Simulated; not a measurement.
Property card for Re

Re:
```yaml
crystal:
  lattice:
    - [2.75099, 0.00000, 0.00000]
    - [-1.37549, 2.38242, 0.00000]
    - [0.00000, 0.00000, 4.44162]
  atoms:
    - { symbol: Re, position: [0.33333, 0.66667, 0.75000] }
    - { symbol: Re, position: [0.66667, 0.33333, 0.25000] }
```

Space group P6_3/mmc (No. 194), hcp (Mg type); conventional cell a = 2.751 Å, b = 2.751 Å, c = 4.442 Å, α = 90.00°, β = 90.00°, γ = 120.00°.

Method: DFT-PBEsol with PAW potentials. Geometry: relaxed at this level of theory. Other levels are named where they apply.

Cell and energy:

- Volume per atom = 14.56 Å³
- Density = 21.24 g/cm³

Electronic structure:

Electronic character: metallic (no gap)
Density of states at the Fermi level: 0.75 states/eV per atom (mean over ±0.08 eV)

Mechanics:

* **Bulk modulus (Birch–Murnaghan fit)**: 391 GPa
* **Pressure derivative B′**: 4.4
* **Elastic constants (relaxed ions, GPa)**: C11 = 645, C12 = 289, C13 = 237, C33 = 704, C44 = 173
* **Mechanical stability**: stable (all eigenvalues of C positive)
* **Hill bulk and shear moduli**: 391 and 186 GPa
* **Young's modulus**: 481 GPa
* **Poisson's ratio**: 0.30
* **Debye temperature from the elastic constants**: 402 K

Measured values beside these (the calculation is for a static lattice, so differences also hold thermal and zero-point effects unless the basis says static lattice):

| quantity | measured | PBEsol | basis and source |
|---|---|---|---|
| V (Å³/atom) | 14.62 | 14.56 | static lattice; 0 K; as given in K. Lejaeghere, V. Van Speybroeck, G. Van Oost et al., Critical reviews in solid state and materials sciences (2013), arXiv:1204.2733 |
| B₀ (GPa) | 369 | 391 | static lattice; 0 K; zero-point energy and finite temperature contributions removed; as given in Vázquez-Parga, Fernández-Martínez, Viñes, J. Chem. Theory Comput. (2023), doi:10.1021/acs.jctc.3c00612 |
| C11 (GPa) | 616 | 645 | temperature not stated; as given in Michael J. Mehl, Dimitrios A. Papaconstantopoulos, Physical review. B, Condensed matter (1996), arXiv:mtrl-th/9602003 |
| C12 (GPa) | 273 | 289 | temperature not stated; as given in Michael J. Mehl, Dimitrios A. Papaconstantopoulos, Physical review. B, Condensed matter (1996), arXiv:mtrl-th/9602003 |
| C13 (GPa) | 206 | 237 | temperature not stated; as given in Michael J. Mehl, Dimitrios A. Papaconstantopoulos, Physical review. B, Condensed matter (1996), arXiv:mtrl-th/9602003 |
| C33 (GPa) | 683 | 704 | temperature not stated; as given in Michael J. Mehl, Dimitrios A. Papaconstantopoulos, Physical review. B, Condensed matter (1996), arXiv:mtrl-th/9602003 |
| C44 (GPa) | 161 | 173 | temperature not stated; as given in Michael J. Mehl, Dimitrios A. Papaconstantopoulos, Physical review. B, Condensed matter (1996), arXiv:mtrl-th/9602003 |

The cell was relaxed with PBEsol under the symmetry of its start. The run is not spin-polarised. As this level gives no gap, shear constants depend on the k-mesh and smearing (Fermi–Dirac, 0.1 eV here). Axis ratios of metals converge slowly with the k-mesh, so a and c are less sure than the volume. Spin–orbit coupling is left out wherever it is not named.

Potentials: the later of the program's two PAW sets.
